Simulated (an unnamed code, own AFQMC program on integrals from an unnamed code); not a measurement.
# Si2N (quartet): AFQMC on the coupled-cluster ladder, cc-pVDZ, part 2 of 2

The steps go on from the part before.

### 12 MP2 on UHF

File in.yaml:

```yaml
crystal:
  periodic: [false, false, false]
  atoms:
    - {symbol: Si, position_ang: [0.000000, 0.000000, 1.639800]}
    - {symbol: N, position_ang: [0.000000, 0.000000, -0.021300]}
    - {symbol: Si, position_ang: [0.000000, 0.000000, -1.618500]}
basis:
  gaussian: {orbitals: "def2-QZVPP.json"}
magnetization: {spin_polarized: true, initial_magnetization: 3}
correlation: {method: mp2, electrons: outside_noble_gas}
```

Started as:

```console
> dft run in.yaml --threads 1 --pin off --events-out ev --progress --plain --max-ram 1843MiB
```

Output (excerpt; [...] marks lines left out):

```text
Functional definition: HF
  name "HF"
  cite "Fock, Z. Phys. 61, 126 (1930) doi:10.1007/BF01340294"
  parent pbe
[...]
1176 factors; integrals over basis functions are off by at most 8.5e-4 eV
[...]
mean field -17204.49409080 eV, -632.2534962119 hartree, gradient 2.3e-6 eV, S^2 3.836707; 18 other end points of the search recorded, 0 dependent functions left out
11 core orbitals not correlated: weight in the atoms' cores, before any rotation towards them, 1.000 or more for the frozen orbitals, at most 0.000 for the correlated occupied ones
reference -17204.49409080 eV, -632.2534962119 hartree; 8, 5 occupied and 178, 181 virtual orbitals, 1176 factors
second order -9.89768749 eV of doubles, -0.00000000 eV of singles
Total energy: -17214.39177829 eV, -632.6172295184 hartree
```

Run time: 61 s. Hardware: 1 thread of Arm Neoverse V2, shared host; peak memory 0.45 GiB.

From the report: ⟨S²⟩ of the determinant 3.837 (pure quartet: 3.75).

### 13 Phaseless AFQMC, CISD trial on UHF

It reads the integrals that the CCSD(T) run on this determinant wrote.

Started as:

```console
> afqmc ham --method phaseless --trial cisd --walkers 60 --populations 1 --least-time 40 --time-step 0.005 --steps-per-block 50 --equilibration-blocks 28 --max-blocks 300 --target-error 0.00043 --factor-cut 1e-05 --start spin_pure --seed 3322 --release-times 0.24,0.51,0.99,1.62,2.4 --release-step 0.03 --release-every 4 --taylor-order 6
```

Output:

```text
orbitals 39  electrons 8 5  factors 294 of 506
reference energy -632.18902135 Eh
CCSD correlation -0.30173315 Eh in 17 cycles, weight of the determinant in the CISD state 0.7952
energy of the start -632.483746 Eh
 block  time / (1/Eh)  mean weight  energy / Eh
     1     0.250  1.0005  -632.481589
     2     0.500  0.9997  -632.492270
     3     0.750  1.0028  -632.511551
     4     1.000  0.9965  -632.512799
     5     1.250  1.0010  -632.500277
     6     1.500  0.9996  -632.504360
     7     1.750  1.0003  -632.503272
     8     2.000  0.9998  -632.493526
     9     2.250  1.0011  -632.504587
    10     2.500  1.0004  -632.505754
    17     4.250  0.9991  -632.503333
    25     6.250  0.9994  -632.510839
    33     8.250  1.0011  -632.508328
    41    10.250  0.9987  -632.501031
    49    12.250  1.0010  -632.502047
    57    14.250  0.9984  -632.505076
    65    16.250  1.0007  -632.504882
    73    18.250  0.9988  -632.494893
    81    20.250  0.9972  -632.502933
    89    22.250  1.0008  -632.513090
    97    24.250  0.9998  -632.506974
   105    26.250  1.0014  -632.502432
   113    28.250  1.0009  -632.509227
   121    30.250  1.0017  -632.511638
   129    32.250  1.0021  -632.503037
   137    34.250  1.0028  -632.514231
   145    36.250  0.9964  -632.508689
   153    38.250  0.9986  -632.545138
   161    40.250  0.9991  -632.503952
   169    42.250  0.9990  -632.514696
   177    44.250  1.0008  -632.503009
   185    46.250  0.9971  -632.497521
   193    48.250  1.0014  -632.517537
   201    50.250  0.9994  -632.492800
   209    52.250  1.0022  -632.528337
   217    54.250  0.9998  -632.518105
   225    56.250  1.0013  -632.497253
   233    58.250  0.9999  -632.511797
   241    60.250  0.9993  -632.509415
   249    62.250  1.0018  -632.536967
   257    64.250  0.9989  -632.505529
   265    66.250  0.9978  -632.506224
   273    68.250  0.9942  -632.506930
   281    70.250  1.0002  -632.500439
   289    72.250  0.9998  -632.500371
   297    74.250  0.9989  -632.519669
   305    76.250  1.0018  -632.506599
   313    78.250  0.9999  -632.514434
   321    80.250  1.0004  -632.511604
blocks merged  error / Eh  count
     1  0.000596  300
     2  0.000693  150
     4  0.000811  75
     8  0.000814  37
    16  0.000975  18
    32  0.001272  9
released: time / (1/Eh)  energy / Eh  error  mean overlap
  0.24  -632.511128  0.001084  1.0112
  0.51  -632.511715  0.001129  1.0183
  0.99  -632.514315  0.001740  1.0093
  1.62  -632.512221  0.001892  1.0065
  2.40  -632.514039  0.002697  1.0126
energy -632.510551 +/- 0.000975 Eh
```

Energy -17211.4889 ± 0.0265 eV. Caveats: constraint bias not in the error; error above the target. The error still grows with block length (0.0221 to 0.0346 eV), so the bar may be too small.

### 14 Phaseless AFQMC, single-determinant trial on UHF

It reads the integrals that the CCSD(T) run on this determinant wrote.

Started as:

```console
> afqmc ham --method phaseless --trial hf --walkers 120 --populations 1 --least-time 40 --time-step 0.005 --steps-per-block 20 --equilibration-blocks 112 --max-blocks 600 --target-error 0.00129 --factor-cut 1e-05 --start spin_pure --seed 3648 --taylor-order 6
```

Output:

```text
orbitals 39  electrons 8 5  factors 294 of 506
reference energy -632.18902135 Eh
CCSD correlation -0.30173315 Eh in 17 cycles, weight of the determinant in the CISD state 0.7952
energy of the start -632.192152 Eh
 block  time / (1/Eh)  mean weight  energy / Eh
     1     0.100  1.0013  -632.258529
     2     0.200  1.0021  -632.305888
     3     0.300  1.0027  -632.354793
     4     0.400  1.0028  -632.374155
     5     0.500  1.0014  -632.379138
     6     0.600  0.9989  -632.387927
     7     0.700  0.9999  -632.392654
     8     0.800  1.0043  -632.418028
     9     0.900  1.0005  -632.434432
    10     1.000  1.0011  -632.448124
    18     1.800  1.0003  -632.472630
    35     3.500  0.9977  -632.492106
    52     5.200  1.0018  -632.527315
    69     6.900  1.0012  -632.541906
    86     8.600  1.0017  -632.530643
   103    10.300  0.9985  -632.537714
   120    12.000  1.0000  -632.575883
   137    13.700  0.9994  -632.500432
   154    15.400  0.9991  -632.494403
   171    17.100  0.9988  -632.527466
   188    18.800  1.0009  -632.548704
   205    20.500  0.9974  -632.479504
   222    22.200  0.9998  -632.513968
   239    23.900  0.9998  -632.501288
   256    25.600  0.9994  -632.535283
   273    27.300  1.0015  -632.567843
   290    29.000  1.0009  -632.485635
   307    30.700  1.0017  -632.542573
   324    32.400  1.0004  -632.531316
   341    34.100  1.0004  -632.509439
   358    35.800  1.0006  -632.497352
   375    37.500  0.9983  -632.513093
   392    39.200  0.9991  -632.521179
   409    40.900  1.0003  -632.547806
   426    42.600  0.9999  -632.601817
   443    44.300  1.0003  -632.457986
   460    46.000  0.9997  -632.530308
   477    47.700  0.9897  -632.523593
   494    49.400  0.9995  -632.552407
   511    51.100  1.0004  -632.527252
   528    52.800  0.9994  -632.516862
   545    54.500  0.9990  -632.466467
   562    56.200  1.0004  -632.539128
   579    57.900  0.9981  -632.531075
   596    59.600  0.9989  -632.482008
   613    61.300  1.0007  -632.476717
   630    63.000  1.0004  -632.492078
   647    64.700  1.0013  -632.499546
   664    66.400  0.9996  -632.507543
   681    68.100  0.9999  -632.544409
   698    69.800  0.9996  -632.477817
blocks merged  error / Eh  count
     1  0.001266  600
     2  0.001685  300
     4  0.002177  150
     8  0.002714  75
    16  0.002911  37
    32  0.003204  18
    64  0.003807  9
energy -632.517457 +/- 0.003204 Eh
```

Energy -17211.6768 ± 0.0872 eV. Caveats: constraint bias not in the error; error above the target.

### 15 Free-projection AFQMC, CISD trial on UHF

It reads the integrals that the CCSD(T) run on this determinant wrote.

Started as:

```console
> afqmc ham --method free --trial cisd --walkers 60 --time-step 0.03 --max-blocks 80 --target-error 0.00043 --factor-cut 1e-05 --seed 6303 --times 0,0.21,0.42,0.81,1.2,1.8,2.4,3 --taylor-order 8
```

Output:

```text
orbitals 39  electrons 8 5  factors 294 of 506
reference energy -632.18902135 Eh
CCSD correlation -0.30173315 Eh in 17 cycles, weight of the determinant in the CISD state 0.7952
repeat  energy at the last time / Eh  error
    10  -632.504094  0.002551
    20  -632.504419  0.001538
    30  -632.507894  0.001601
    40  -632.509094  0.001712
    50  -632.509445  0.001520
    60  -632.509338  0.001389
    70  -632.509066  0.001259
    80  -632.509726  0.001214
time / (1/Eh)  energy / Eh  error  mean overlap
  0.00  -632.490579  0.000486  1.2573
  0.21  -632.498067  0.000546  1.2497
  0.42  -632.501113  0.000665  1.2579
  0.81  -632.504865  0.000702  1.2695
  1.20  -632.507259  0.000832  1.2669
  1.80  -632.507886  0.000961  1.2735
  2.40  -632.509417  0.001072  1.2812
  3.00  -632.509726  0.001214  1.2628
energy -632.509726 +/- 0.001214 Eh
```

Energy -17211.4665 ± 0.0330 eV. Caveats: remainder of the start not in the error; start is not spin pure; error above the target.

### 16 All levels side by side

On the UHF determinant, counted from CCSDT(Q) (a yardstick, not exact):

```csv
level,energy (eV),from CCSDT(Q) (kJ/mol),statistical error (kJ/mol)
HF,-17202.7396,+856.9,
MP2,-17210.3133,+126.2,
CCSD,-17210.9502,+64.7,
CCSD(T),-17211.3984,+21.5,
CCSDT(Q),-17211.6211,0.0,
"Phaseless AFQMC, CISD trial, step 0.005, 60 walkers",-17211.4889,+12.8,2.6
"Phaseless AFQMC, single-determinant trial, step 0.005, 120 walkers",-17211.6768,-5.4,8.4
"Free-projection AFQMC, CISD trial, step 0.03, 60 walkers",-17211.4665,+14.9,3.2
```

The functionals' totals stand on their own zeros and serve differences with other points: PBE -17231.137 eV; r2SCAN -17238.468 eV; PBE0 -17232.115 eV; B3LYP -17241.366 eV; wB97M-V -17238.817 eV; B2PLYP -17232.287 eV.

### 17 Summary of results

What follows sums up all 2 parts.

| quantity | value |
| --- | --- |
| CCSD(T) on UHF from CCSDT(Q) | +21.5 kJ/mol |
| Phaseless AFQMC, CISD trial on UHF from CCSDT(Q) | +12.8 ± 2.6 kJ/mol |
| Phaseless AFQMC, single-determinant trial on UHF from CCSDT(Q) | -5.4 ± 8.4 kJ/mol |
| Free-projection AFQMC, CISD trial on UHF from CCSDT(Q) | +14.9 ± 3.2 kJ/mol |

In words: On UHF the phaseless walk with the CISD trial lies +12.8 kJ/mol from CCSDT(Q), 5 times its error bar. Free projection has no constraint; at the last time it gives +14.9 ± 3.2 kJ/mol, and from a start that isn't spin pure other spins can mix in. Error bars are statistical and leave out the constraint, the time step and what remains of the start.
